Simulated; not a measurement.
A calculation on 1T (CdI2-type) HfSe2 returned lattice constant a 3.701 Å, lattice parameter c 6.202 Å.

For reference: lattice constant a 3.748 Å (measured, temperature not stated, no zero-point or thermal correction; as tabulated in Björkman (2014), arXiv:1406.2436); lattice parameter c 6.153 Å (measured, temperature not stated, zero-point anharmonic expansion removed (computed with revB86b-DF2); no thermal correction; as tabulated in Björkman (2014), arXiv:1406.2436).

Task: Which level of theory produced these numbers?
A. PBE+SOC
B. r²SCAN0
C. PBEsol+SOC
D. r²SCAN

Result: C, PBEsol+SOC

The others give: r²SCAN0 3.773 Å, 6.465 Å; r²SCAN 3.773 Å, 6.459 Å; PBE+SOC 3.770 Å, 7.023 Å.

Unless a cell is named, each level is at its own relaxed cell (PBE+SOC 28.82, PBEsol+SOC 24.53, r²SCAN 26.54, r²SCAN0 26.57 Å³/atom).

Caveats: for a layered or molecular solid the relaxed cell lies over 5 % above the published volume, where the minimum can be shallow (r²SCAN0, r²SCAN, PBE+SOC); the cell comes from a level without a dispersion term, which matters for the spacing of layers, chains or molecules (r²SCAN0, r²SCAN, PBE+SOC, PBEsol+SOC). The program's density-functional and Hartree–Fock values are scalar-relativistic unless marked +SOC, with PAW data made under PBE.
